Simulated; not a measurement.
GaCuSe₂:
```
GaCuSe2
1.0
   -2.83587     2.83587     5.63097
    2.83587    -2.83587     5.63097
    2.83587     2.83587    -5.63097
Ga Cu Se
2 2 4
Direct
  0.25000   0.75000   0.50000
  0.50000   0.50000   0.00000
  0.75000   0.25000   0.50000
  0.00000   0.00000   0.00000
  0.11880   0.12500   0.49380
  0.87500   0.36880   0.99380
  0.63120   0.62500   0.50620
  0.37500   0.88120   0.00620
```

Relaxed with PBE. Special points in fractions of this cell's reciprocal vectors: Γ (0.000, 0.000, 0.000); X (0.000, 0.000, 0.500); P (0.250, 0.250, 0.250); N (0.000, 0.500, 0.000); M (0.500, 0.500, -0.500); S (0.313, 0.687, -0.313); S0 (-0.313, 0.313, 0.313); R (-0.127, 0.127, 0.500); G (0.500, 0.500, -0.127).

### Question
List the band energies nearest the Fermi level at these points for the unnamed program at the PBE level (PAW).

### Answer
In eV from the Fermi level; about four levels below and three above (degenerate sets whole), none deeper than 8.9 eV; points with the same levels are listed once.

```json
[
 {"k": "Γ", "below": "-0.10 -0.10 -0.01 -0.01", "above": "1.96 2.09 3.89 3.89"},
 {"k": "X", "below": "-0.81 -0.81 -0.48 -0.48", "above": "0.96 0.96 3.27 3.27"},
 {"k": "P", "below": "-0.82 -0.82 -0.67 -0.67", "above": "1.36 1.36 3.02 3.02"},
 {"k": "N", "below": "-1.30 -1.16 -1.09 -0.55", "above": "1.95 2.35 3.14"},
 {"k": "M", "below": "-1.17 -1.17 -0.87 -0.87", "above": "1.68 1.68 1.95 1.95"},
 {"k": "S", "below": "-1.38 -1.13 -0.74 -0.57", "above": "1.79 2.14 2.46"},
 {"k": "R", "below": "-0.84 -0.84 -0.67 -0.67", "above": "1.23 1.23 3.75 3.75"}
]
```

Space group I-42d (chalcopyrite). The PBE relaxation kept the symmetry of its start. No spin polarisation was allowed. The measured gap is 1.67 eV (direct or pseudo-direct at Γ; temperature not stated; as given in Arghya Ghosh, Subrata Jana, Dimple Rani et al., Physical review. B. (2024), arXiv:2401.16805), which this level misses. The Fermi level of a semimetal is unsure by some 0.05 eV on such meshes. Scalar-relativistic: spin–orbit coupling is off unless named, which matters more the heavier the elements.

Potentials: the later of the program's two PAW sets.
